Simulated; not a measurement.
# Al2H2 (triplet): one geometry, many settings at distance Al1–H3 = 1.966 Å

Aim: run Al2H2 (triplet) at one geometry under a spread of methods and options, and see what each costs and gives.

Computed with an electronic-structure code, Gaussian basis. Level: the settings change from run to run.

20 further runs of the same task are left out: 16 that didn't finish, 4 set aside as unsound or not needed.

## Step 1: The system

The geometry derives from a PBE0/def2-TZVP stationary point (not a proven minimum). One bond is set to the value named and the two fragments are kept rigid.

4 atoms, charge 0, spin multiplicity 3.

Atoms are counted from 1 here; the program's logs count them from 0.

Bond lengths: Al1–Al2 2.300 Å, Al1–H3 1.966 Å, Al2–H4 1.575 Å. Angles: Al2–Al1–H3 180.0°, Al1–Al2–H4 180.0°.

## Step 2: BCCD on ROHF/6-31G

The input, in.yaml:

```yaml
crystal:
  periodic: [false, false, false]
  atoms:
    - {symbol: Al, position_ang: [0.000000, 0.000000, 1.052142]}
    - {symbol: Al, position_ang: [0.000000, 0.000000, -1.247870]}
    - {symbol: H, position_ang: [0.000000, 0.000000, 3.018142]}
    - {symbol: H, position_ang: [0.000000, 0.000000, -2.822413]}
basis:
  gaussian: {orbitals: 6-31G}
magnetization: {spin_polarized: false, initial_magnetization: 2}
correlation: {method: bccd, electrons: all}
scf: {lower_state_search: off}
```

The run is started by

```bash
$ dft run in.yaml --threads 1 --pin off --events-out ev --progress --plain --max-ram 2393MiB
```

Standard output:

```text
Functional definition: HF
  name "HF"
  cite "Fock, Z. Phys. 61, 126 (1930) doi:10.1007/BF01340294"
  parent pbe
  exchange = exact_x
  correlation = 0
these checks for a lower state are left out or cut short: stability, starts, cluster_reference, orbital_swaps, neighbouring_geometries, increment
340 factors; integrals over basis functions are off by at most 1.3e-4 eV
mean field evaluation 1: about -13192.1270 eV, gradient 8.2e0 eV
mean field evaluation 2: about -13192.1387 eV, gradient 8.3e0 eV
mean field evaluation 4: about -13192.8501 eV, gradient 6.1e-1 eV
mean field evaluation 8: about -13192.8549 eV, gradient 8.2e-4 eV
mean field -13192.85490623 eV, -484.8284753659 hartree, gradient 8.1e-6 eV, S^2 2.000000; 0 other end points of the search recorded, 0 dependent functions left out
reference -13192.85490623 eV, -484.8284753659 hartree; 15, 13 occupied and 15, 17 virtual orbitals, 340 factors
second order -1.86117252 eV of doubles, -0.03966019 eV of singles
cycle   1  -2.38907962 eV  change   -4.9e-1 eV  update   8.0e-2
cycle   2  -2.66889884 eV  change   -2.8e-1 eV  update   3.9e-2
cycle   3  -2.68123861 eV  change   -1.2e-2 eV  update   1.2e-2
cycle   4  -2.68409254 eV  change   -2.9e-3 eV  update   5.2e-3
cycle   5  -2.68402831 eV  change    6.4e-5 eV  update   2.7e-3
cycle   6  -2.68216218 eV  change    1.9e-3 eV  update   1.1e-3
cycle   7  -2.68238691 eV  change   -2.2e-4 eV  update   5.4e-4
cycle   8  -2.68270310 eV  change   -3.2e-4 eV  update   2.2e-4
cycle   9  -2.68254163 eV  change    1.6e-4 eV  update   9.6e-5
cycle  10  -2.68253227 eV  change    9.4e-6 eV  update   5.0e-5
cycle  11  -2.68250080 eV  change    3.1e-5 eV  update   2.8e-5
Total energy: -13195.53740703 eV, -484.9270554519 hartree
Checks for a lower state left out: stability, starts, cluster_reference, orbital_swaps, neighbouring_geometries, increment
```

It took 1.4 s on 1 thread of AMD EPYC 7R43, shared host.

From the report: correlation -2.6825 eV; largest double amplitude 0.10.

## Step 3: HF/6-31++G**

Edit in.yaml of step 2 so:

```diff
@@ -8,5 +8,6 @@
 basis:
-  gaussian: {orbitals: 6-31G}
+  gaussian: {orbitals: "6-31++G**"}
 magnetization: {spin_polarized: false, initial_magnetization: 2}
-correlation: {method: bccd, electrons: all}
-scf: {lower_state_search: off}
+hamiltonian: {xc: hf}
+accuracy: high
+output: {orbitals: {seedname: orbitals}}
```

The command is unchanged.

Standard output:

```text
Functional definition: HF
  name "HF"
  cite "Fock, Z. Phys. 61, 126 (1930) doi:10.1007/BF01340294"
  parent pbe
  exchange = exact_x
  correlation = 0
961 factors; integrals over basis functions are off by at most 3.7e-9 eV
mean field evaluation 1: about -13192.6651 eV, gradient 9.0e0 eV
mean field evaluation 2: about -13192.7021 eV, gradient 9.1e0 eV
mean field evaluation 4: about -13193.6463 eV, gradient 7.2e-1 eV
mean field evaluation 8: about -13193.6493 eV, gradient 8.9e-2 eV
mean field evaluation 16: about -13193.6495 eV, gradient 8.0e-9 eV
mean field evaluation 32: about -13191.9921 eV, gradient 3.7e-1 eV
mean field -13193.64946905 eV, -484.8576750109 hartree, gradient 8.0e-9 eV, S^2 2.000000; 0 other end points of the search recorded, 0 dependent functions left out
reference -13193.64946905 eV, -484.8576750109 hartree; 15, 13 occupied and 43, 45 virtual orbitals, 961 factors
Total energy: -13193.64946905 eV, -484.8576750109 hartree
```

It took 1.5 s on 1 thread of AMD EPYC 7R43, shared host.

## Step 4: MRCISD+Q(4,6)/6-31G

Edit in.yaml of step 3 so:

```diff
@@ -8,6 +8,5 @@
 basis:
-  gaussian: {orbitals: "6-31++G**"}
+  gaussian: {orbitals: 6-31G}
 magnetization: {spin_polarized: false, initial_magnetization: 2}
-hamiltonian: {xc: hf}
-accuracy: high
-output: {orbitals: {seedname: orbitals}}
+correlation: {method: fic_mrcisd_q, electrons: valence, active_space: {window: {electrons: 4, orbitals: 6}, states: [{multiplicity: 3, weights: [1, 1, 1]}], root: 1}}
+scf: {lower_state_search: light}
```

The command is unchanged.

Standard output, cut to the lines that bear on the results:

```text
Functional definition: HF
  name "HF"
  cite "Fock, Z. Phys. 61, 126 (1930) doi:10.1007/BF01340294"
  parent pbe
[...]
591 factors; integrals over basis functions are off by at most 1.0e-7 eV
[...]
mean field -13192.85502111 eV, -484.8284795875 hartree, gradient 8.2e-6 eV, S^2 2.000000; 4 other end points of the search recorded, 0 dependent functions left out
reference -13192.85502111 eV, -484.8284795875 hartree; 15, 13 occupied and 15, 17 virtual orbitals, 591 factors
state -13193.57674441 eV, -484.8550024296 hartree
state -13191.87019648 eV, -484.7922879500 hartree
state -13191.81507783 eV, -484.7902623768 hartree
contracted CI cycle   1: correlation 0.00000000 eV, 0.0000000000 hartree, residual 7.16e0 eV
contracted CI cycle   2: correlation -1.62853677 eV, -0.0598476225 hartree, residual 1.62e0 eV
contracted CI cycle   3: correlation -1.72981447 eV, -0.0635695094 hartree, residual 5.34e-1 eV
[...]
contracted CI cycle   8: correlation -1.88928696 eV, -0.0694300152 hartree, residual 8.08e-3 eV
contracted CI cycle   9: correlation -1.88928950 eV, -0.0694301085 hartree, residual 3.08e-3 eV
contracted CI cycle  10: correlation -1.88928983 eV, -0.0694301208 hartree, residual 1.09e-3 eV
state -13191.68979646 eV, -484.7856583713 hartree; corrected -13193.76420818 eV, -484.8618915960 hartree
state -13191.68979646 eV, -484.7856583713 hartree; corrected -13193.76420818 eV, -484.8618915960 hartree
state -13193.38308021 eV, -484.8478854016 hartree; corrected -13195.48153808 eV, -484.9250023059 hartree
state -13191.68979646 eV, -484.7856583713 hartree; corrected -13193.76420818 eV, -484.8618915960 hartree
state -13191.68979646 eV, -484.7856583713 hartree; corrected -13193.76420818 eV, -484.8618915960 hartree
WARN: the results are in doubt because another end's mean lies 0.166 eV lower, and its corrected mean 0.009 eV higher
Total energy: -13193.76420818 eV, -484.8618915960 hartree
In doubt: another end's mean lies 0.166 eV lower, and its corrected mean 0.009 eV higher
```

It took 6.5 s on 1 thread of AMD EPYC 7R43, shared host.

From the report: 56 determinants; active occupations (of the averaged states) 1.96, 0.67, 0.67, 0.66, 0.02, 0.02. Mind the lines of doubt at the end of the log.

## Step 5: CCSD(T) on UHF/cc-pVDZ

The input, in.yaml:

```yaml
crystal:
  periodic: [false, false, false]
  atoms:
    - {symbol: Al, position_ang: [0.000000, 0.000000, 1.052142]}
    - {symbol: Al, position_ang: [0.000000, 0.000000, -1.247870]}
    - {symbol: H, position_ang: [0.000000, 0.000000, 3.018142]}
    - {symbol: H, position_ang: [0.000000, 0.000000, -2.822413]}
basis:
  gaussian: {orbitals: cc-pVDZ}
magnetization: {spin_polarized: true, initial_magnetization: 2}
correlation: {method: ccsd_t, electrons: valence}
```

The command is unchanged.

Standard output, cut to the lines that bear on the results:

```text
Functional definition: HF
  name "HF"
  cite "Fock, Z. Phys. 61, 126 (1930) doi:10.1007/BF01340294"
  parent pbe
[...]
448 factors; integrals over basis functions are off by at most 1.1e-3 eV
[...]
mean field -13194.64716538 eV, -484.8943396745 hartree, gradient 3.5e-6 eV, S^2 2.047823; 9 other end points of the search recorded, 0 dependent functions left out
determinant -13194.64716538 eV, -484.8943396745 hartree, with singles and doubles -13198.34547192 eV, -485.0302499333 hartree
determinant -13193.01903481 eV, -484.8345069798 hartree, with singles and doubles -13196.73188853 eV, -484.9709518373 hartree
determinant -13192.20316334 eV, -484.8045242563 hartree, with singles and doubles -13195.77673537 eV, -484.9358506062 hartree
determinant -13191.37414890 eV, -484.7740585374 hartree, with singles and doubles -13195.41311787 eV, -484.9224879096 hartree
10 core orbitals not correlated: weight in the atoms' cores, before any rotation towards them, 1.000 or more for the frozen orbitals, at most 0.000 for the correlated occupied ones
reference -13194.64716538 eV, -484.8943396745 hartree; 5, 3 occupied and 31, 33 virtual orbitals, 448 factors
second order -2.79794753 eV of doubles, -0.00000000 eV of singles
cycle   1  -3.69853055 eV  change   -2.2e-4 eV  update   1.2e-3
[...]
cycle   8  -3.69903412 eV  change    2.5e-6 eV  update   2.6e-6
perturbative correction -0.13892620 eV, -0.0051054437 hartree
Total energy: -13198.48512570 eV, -485.0353821149 hartree
```

Wall time 4 s (1 thread of AMD EPYC 7R43, shared host).

From the report: ⟨S²⟩ of the determinant 2.048 (pure triplet: 2.00); correlation -3.8380 eV; T1 0.025; largest double amplitude 0.08.

## Step 6: MRCISD+Q(2,4)/6-31G

Edit in.yaml of step 5 so:

```diff
@@ -8,4 +8,4 @@
 basis:
-  gaussian: {orbitals: cc-pVDZ}
-magnetization: {spin_polarized: true, initial_magnetization: 2}
-correlation: {method: ccsd_t, electrons: valence}
+  gaussian: {orbitals: 6-31G, fitting: {mean_field: def2-universal-jkfit}}
+magnetization: {spin_polarized: false, initial_magnetization: 2}
+correlation: {method: fic_mrcisd_q, electrons: valence, active_space: {window: {electrons: 2, orbitals: 4}}}
```

Same command.

Standard output, cut to the lines that bear on the results:

```text
Functional definition: HF
  name "HF"
  cite "Fock, Z. Phys. 61, 126 (1930) doi:10.1007/BF01340294"
  parent pbe
[...]
292 factors; integrals over basis functions are off by at most 1.1e-1 eV
[...]
mean field -13192.85512373 eV, -484.8284833585 hartree, gradient 2.0e-6 eV, S^2 2.000000; 4 other end points of the search recorded, 0 dependent functions left out
reference -13192.85512373 eV, -484.8284833585 hartree; 15, 13 occupied and 15, 17 virtual orbitals, 292 factors
state -13193.05563228 eV, -484.8358519119 hartree
contracted CI cycle   1: correlation 0.00000000 eV, 0.0000000000 hartree, residual 8.06e0 eV
contracted CI cycle   2: correlation -2.05489377 eV, -0.0755159532 hartree, residual 1.68e0 eV
contracted CI cycle   3: correlation -2.17025488 eV, -0.0797553959 hartree, residual 5.50e-1 eV
contracted CI cycle   4: correlation -2.18118727 eV, -0.0801571539 hartree, residual 1.96e-1 eV
contracted CI cycle   5: correlation -2.18270255 eV, -0.0802128393 hartree, residual 7.71e-2 eV
contracted CI cycle   6: correlation -2.18291328 eV, -0.0802205833 hartree, residual 2.63e-2 eV
contracted CI cycle   7: correlation -2.18293560 eV, -0.0802214036 hartree, residual 9.17e-3 eV
contracted CI cycle   8: correlation -2.18293808 eV, -0.0802214948 hartree, residual 3.32e-3 eV
contracted CI cycle   9: correlation -2.18293841 eV, -0.0802215069 hartree, residual 1.02e-3 eV
state -13193.05563228 eV, -484.8358519119 hartree; corrected -13195.45973315 eV, -484.9242009892 hartree
Total energy: -13195.45973315 eV, -484.9242009892 hartree
```

Run time: 1.2 s. Hardware: 1 thread of AMD EPYC 7R43, shared host.

From the report: 8 determinants; active occupations 0.97, 0.97, 0.03, 0.03.

## Step 7: CISD/cc-pVDZ

The input, in.yaml:

```yaml
crystal:
  periodic: [false, false, false]
  atoms:
    - {symbol: Al, position_ang: [0.000000, 0.000000, 1.052142]}
    - {symbol: Al, position_ang: [0.000000, 0.000000, -1.247870]}
    - {symbol: H, position_ang: [0.000000, 0.000000, 3.018142]}
    - {symbol: H, position_ang: [0.000000, 0.000000, -2.822413]}
basis:
  gaussian: {orbitals: cc-pVDZ}
magnetization: {spin_polarized: false, initial_magnetization: 2}
correlation: {active_space: {ras: {orbitals: [3, 2, 31], electrons: 8, max_holes: 2, max_particles: 2}, fixed_orbitals: true}}
scf: {lower_state_search: off}
```

Same command.

Standard output:

```text
Functional definition: HF
  name "HF"
  cite "Fock, Z. Phys. 61, 126 (1930) doi:10.1007/BF01340294"
  parent pbe
  exchange = exact_x
  correlation = 0
these checks for a lower state are left out or cut short: stability, starts, cluster_reference, orbital_swaps, neighbouring_geometries, increment
448 factors; integrals over basis functions are off by at most 1.1e-3 eV
mean field evaluation 1: about -13193.6553 eV, gradient 8.9e0 eV
mean field evaluation 2: about -13193.6754 eV, gradient 8.9e0 eV
mean field evaluation 4: about -13194.5424 eV, gradient 7.3e-1 eV
mean field evaluation 8: about -13194.5489 eV, gradient 4.0e-2 eV
mean field -13194.54889802 eV, -484.8907284159 hartree, gradient 3.1e-6 eV, S^2 2.000000; 0 other end points of the search recorded, 0 dependent functions left out
reference -13194.54889802 eV, -484.8907284159 hartree; 15, 13 occupied and 31, 33 virtual orbitals, 448 factors
state -13198.09375841 eV, -485.0209996322 hartree
Total energy: -13198.09375841 eV, -485.0209996322 hartree
Checks for a lower state left out: stability, starts, cluster_reference, orbital_swaps, neighbouring_geometries, increment
```

Wall time 1.8 s (1 thread of AMD EPYC 7R43, shared host).

From the report: 21,182 determinants.

## Step 8: HF/cc-pVDZ

The input, in.yaml:

```yaml
crystal:
  periodic: [false, false, false]
  atoms:
    - {symbol: Al, position_ang: [0.000000, 0.000000, 1.052142]}
    - {symbol: Al, position_ang: [0.000000, 0.000000, -1.247870]}
    - {symbol: H, position_ang: [0.000000, 0.000000, 3.018142]}
    - {symbol: H, position_ang: [0.000000, 0.000000, -2.822413]}
basis:
  gaussian: {orbitals: cc-pVDZ}
magnetization: {spin_polarized: true, initial_magnetization: 2}
hamiltonian: {xc: hf}
accuracy: high
output: {forces: true, orbitals: {seedname: orbitals}}
```

Launched as before.

Standard output, cut to the lines that bear on the results:

```text
Functional definition: HF
  name "HF"
  cite "Fock, Z. Phys. 61, 126 (1930) doi:10.1007/BF01340294"
  parent pbe
[...]
899 factors; integrals over basis functions are off by at most 3.7e-9 eV
[...]
mean field -13194.64719628 eV, -484.8943408101 hartree, gradient 5.4e-8 eV, S^2 2.047823; 0 other end points of the search recorded, 0 dependent functions left out
[...]
reference -13194.64719628 eV, -484.8943408101 hartree; 15, 13 occupied and 31, 33 virtual orbitals, 899 factors
Total energy: -13194.64719628 eV, -484.8943408101 hartree
Atom 0 at     0.000000     0.000000     1.052142 Å, force     0.000000    -0.000000     2.747962 eV/Å
Atom 1 at     0.000000     0.000000    -1.247870 Å, force    -0.000000     0.000000    -0.030023 eV/Å
Atom 2 at     0.000000     0.000000     3.018142 Å, force    -0.000000     0.000000    -2.804373 eV/Å
Atom 3 at     0.000000     0.000000    -2.822413 Å, force     0.000000    -0.000000     0.086434 eV/Å
Dipole moment:     0.000000     0.000000    -0.156015 e Å
```

It took 2.5 s on 1 thread of AMD EPYC 7R43, shared host.

From the report: ⟨S²⟩ of the determinant 2.048 (pure triplet: 2.00).

## Step 9: CCSDT/cc-pVDZ

Edit in.yaml of step 8 so:

```diff
@@ -9,5 +9,5 @@
   gaussian: {orbitals: cc-pVDZ}
-magnetization: {spin_polarized: true, initial_magnetization: 2}
-hamiltonian: {xc: hf}
-accuracy: high
-output: {forces: true, orbitals: {seedname: orbitals}}
+magnetization: {spin_polarized: false, initial_magnetization: 2}
+hamiltonian: {xc: {name: PBE0}}
+correlation: {method: ccsdt, electrons: outside_noble_gas}
+output: {forces: true}
```

Launched as before.

Standard output, cut to the lines that bear on the results:

```text
Functional definition: PBE0
  name "PBE0"
  cite "Adamo & Barone, J. Chem. Phys. 110, 6158 (1999) doi:10.1063/1.478522"
  cite "Perdew, Burke & Ernzerhof, Phys. Rev. Lett. 77, 3865 (1996) doi:10.1103/PhysRevLett.77.3865"
  parent pbe
[...]
828 factors; integrals over basis functions are off by at most 2.0e-7 eV
[...]
mean field -13216.82489658 eV, -485.7093562638 hartree, gradient 5.5e-7 eV, S^2 2.000000; 2 other end points of the search recorded, 0 dependent functions left out
[...]
10 core orbitals not correlated: weight in the atoms' cores, before any rotation towards them, 1.000 or more for the frozen orbitals, at most 0.000 for the correlated occupied ones
reference -13194.27533596 eV, -484.8806751953 hartree; 5, 3 occupied and 31, 33 virtual orbitals, 828 factors
second order -3.06253978 eV of doubles, -0.18135032 eV of singles
cycle   1  -3.76295186 eV  change   -5.2e-1 eV  update   8.0e-2
[...]
cycle  18  -4.18817597 eV  change    7.8e-7 eV  update   7.0e-7
[...]
Total energy: -13198.46351193 eV, -485.0345878235 hartree
Atom 0 at     0.000000     0.000000     1.052142 Å, force    -0.000000     0.000000     2.908038 eV/Å
Atom 1 at     0.000000     0.000000    -1.247870 Å, force    -0.000000     0.000000    -0.394372 eV/Å
Atom 2 at     0.000000     0.000000     3.018142 Å, force    -0.000000    -0.000000    -2.432093 eV/Å
Atom 3 at     0.000000     0.000000    -2.822413 Å, force     0.000000    -0.000000    -0.081573 eV/Å
Dipole moment:    -0.000000     0.000000    -0.119621 e Å
```

Run time: 75 s. Hardware: 1 thread of AMD EPYC 7R43, shared host; peak memory 0.57 GiB.

From the report: correlation -4.1882 eV; T1 0.023; largest double amplitude 0.10. The orbitals are Kohn-Sham ones, so correlation energy and T1 don't compare with those on Hartree-Fock orbitals.

## Step 10: CCSDTQ/STO-3G

Edit in.yaml of step 9 so:

```diff
@@ -8,6 +8,7 @@
 basis:
-  gaussian: {orbitals: cc-pVDZ}
-magnetization: {spin_polarized: false, initial_magnetization: 2}
+  gaussian: {orbitals: STO-3G, fitting: {mean_field: def2-universal-jkfit}}
+magnetization: {spin_polarized: true, initial_magnetization: 2}
 hamiltonian: {xc: {name: PBE0}}
-correlation: {method: ccsdt, electrons: outside_noble_gas}
+correlation: {method: ccsdtq, electrons: outside_noble_gas, diis_vectors: 4}
+accuracy: high
 output: {forces: true}
```

The command is unchanged.

Standard output, cut to the lines that bear on the results:

```text
Functional definition: PBE0
  name "PBE0"
  cite "Adamo & Barone, J. Chem. Phys. 110, 6158 (1999) doi:10.1063/1.478522"
  cite "Perdew, Burke & Ernzerhof, Phys. Rev. Lett. 77, 3865 (1996) doi:10.1103/PhysRevLett.77.3865"
  parent pbe
[...]
292 factors; integrals over basis functions are off by at most 7.0e-3 eV
[...]
mean field -13052.80525346 eV, -479.6817455556 hartree, gradient 7.1e-8 eV, S^2 2.011722; 3 other end points of the search recorded, 0 dependent functions left out
10 core orbitals not correlated: weight in the atoms' cores, before any rotation towards them, 0.999 or more for the frozen orbitals, at most 0.001 for the correlated occupied ones
reference -13030.78157300 eV, -478.8723902267 hartree; 5, 3 occupied and 5, 7 virtual orbitals, 292 factors
second order -1.50889087 eV of doubles, -0.11374758 eV of singles
cycle   1  -2.00486245 eV  change   -4.6e-1 eV  update   7.8e-2
[...]
cycle  32  -2.44510873 eV  change   3.5e-10 eV  update  7.4e-10
WARN: these amplitudes may be one of several solutions (largest doubles amplitude 0.11, level shift 0.93 eV)
[...]
Total energy: -13033.22668173 eV, -478.9622463151 hartree
Atom 0 at     0.000000     0.000000     1.052142 Å, force    -0.000000    -0.000000     3.402776 eV/Å
Atom 1 at     0.000000     0.000000    -1.247870 Å, force     0.000000     0.000000    -1.722315 eV/Å
Atom 2 at     0.000000     0.000000     3.018142 Å, force     0.000000    -0.000000    -1.781125 eV/Å
Atom 3 at     0.000000     0.000000    -2.822413 Å, force    -0.000000     0.000000     0.100663 eV/Å
Dipole moment:     0.000000     0.000000    -0.205800 e Å
```

Run time: 99 s. Hardware: 1 thread of AMD EPYC 7R43, shared host; peak memory 0.35 GiB.

From the report: ⟨S²⟩ of the determinant 2.012 (pure triplet: 2.00); correlation -2.4451 eV; T1 0.012; largest double amplitude 0.11. The orbitals are Kohn-Sham ones, so correlation energy and T1 don't compare with those on Hartree-Fock orbitals. The report flags that the cluster equations may have other roots.

## Step 11: All runs side by side

Where basis and cores are those of an earlier UCCSDT(Q)/cc-pVDZ run (-13198.5395 eV), and the state is the same kind, the miss against it is given. † marks a result that the program doubts.

| level | correlated | functions | energy (eV) | from UCCSDT(Q) (meV) | time |
| --- | --- | --- | --- | --- | --- |
| BCCD on ROHF/6-31G | all | 30 | -13195.5374 |  | 1.4 s |
| HF/6-31++G** |  | 58 | -13193.6495 |  | 1.5 s |
| MRCISD+Q(4,6)/6-31G (excited root 1 of an average) † | valence | 30 | -13193.7642 |  | 6.5 s |
| CCSD(T) on UHF/cc-pVDZ | valence | 46 | -13198.4851 | 54.3 | 4 s |
| MRCISD+Q(2,4)/6-31G | valence | 30 | -13195.4597 |  | 1.2 s |
| CISD/cc-pVDZ | outside noble gas | 46 | -13198.0938 | 445.7 | 1.8 s |
| HF/cc-pVDZ |  | 46 | -13194.6472 | 3892.3 | 2.5 s |
| CCSDT/cc-pVDZ (on PBE0 orbitals) | outside noble gas | 46 | -13198.4635 | 75.9 | 75 s |
| CCSDTQ/STO-3G (on PBE0 orbitals) † | outside noble gas | 20 | -13033.2267 |  | 99 s |

## Step 12: Results

| quantity | value |
| --- | --- |
| runs | 9 |
| quickest | MRCISD+Q(2,4)/6-31G, 1.2 s |
| slowest | CCSDTQ/STO-3G (on PBE0 orbitals) †, 99 s |

In words: Total energies in different bases, with other cores or another treatment of relativity can't be set against each other. CCSDTQ/STO-3G (on PBE0 orbitals) † took 84 times as long as MRCISD+Q(2,4)/6-31G; the jobs differ in more than the method. Among the correlated runs with a miss given, it spans +54 to +446 meV. Hartree-Fock, CASSCF and CASCI lack dynamic correlation by design. Cores frozen from Kohn-Sham orbitals shift the total energy.
